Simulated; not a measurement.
We consider zinc-blende ZnTe, described by PBE (plane waves, PAW).

Run with plane-wave cutoff 520 eV, 10×10×10 k mesh, Fermi–Dirac smearing 0.01 eV, scalar-relativistic PAW data made under PBE.

The direct gap at Γ against volume; x = 100 ln(V/29.489 Å³). One gap is withheld.

```
V (Å³/atom)      x  gap (eV)
-----------  -----  --------
27.720       -6.19         ?
28.310       -4.08     1.267
28.900       -2.02     1.170
29.489        0.00     1.077
30.079        1.98     0.988
30.669        3.92     0.902
31.259        5.83     0.820
```

**Question.** Fit a straight line to the rows shown, give the volume deformation potential and predict the withheld gap.

**Answer.** Means of the 6 rows: x̄ = 0.938, ȳ = 1.0373 eV. Σ(x − x̄)(y − ȳ) = -3.1003 and Σ(x − x̄)² = 68.720, so the slope is -0.0451 eV per unit of x, and dE_g/d ln V = -4.5 eV. At x = -6.19: 1.0373 + (-0.0451) × (-6.19 − (0.938)) = 1.359 eV. The run gives 1.368 eV, 0.009 eV above the line, as the curve bends the same way over all rows.

Measured, for comparison: band gap 2.43 eV (zero-point renormalisation of 40 meV (experimental, the table's column) added back here, direct; inputs from Miglio et al. (2020), arXiv:2011.12765).

Spin–orbit coupling is not included; with these elements it can move the gap by several tenths of an eV or more.
